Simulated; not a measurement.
Zinc-blende GaP, relaxed (plane waves) with several semilocal functionals. Each gives its own volume and its own elastic constant C11:

| level | V0 (Å³/atom) | elastic constant C11 (GPa) | ln V0 | ln C11 |
|---|---|---|---|---|
| LDA | 19.586 | 142.3 | 2.9748 | 4.9579 |
| r²SCAN+rVV10 | 20.079 | 144.1 | 2.9997 | 4.9705 |
| r²SCAN | 20.250 | 142.3 | 3.0082 | 4.9579 |
| PBE | 20.866 | 125.3 | 3.0381 | 4.8307 |
| RPBE | 21.429 | 118.7 | 3.0647 | 4.7766 |
| BLYP | 21.931 | 112.7 | 3.0879 | 4.7247 |

Task: Fit a straight line to ln C11 against ln V0. What does it predict for PBEsol, whose volume is 20.106 Å³/atom?

Result: With x = ln V0 and y = ln C11: means 3.02890 and 4.86972; Σ(Δx Δy) = -0.02179, Σ(Δx²) = 0.009055, so the slope is -2.41. At x = 3.0010 the line gives y = 4.86972 + (-2.41) × (3.0010 − 3.02890) = 4.9370, or 139.4 GPa. The run with PBEsol gives 134.6 GPa, -3.4 % from the line. The rows used scatter about it by up to 4.1 %, while the largest value lies 28 % above the smallest.

Measured: 140 GPa (measured, temperature not stated, not corrected to a static lattice; as tabulated in Råsander and Moram (2015), arXiv:1505.02379).

The program's density-functional and Hartree–Fock values are scalar-relativistic unless marked +SOC, with PAW data made under PBE.

The program is an electronic-structure code.
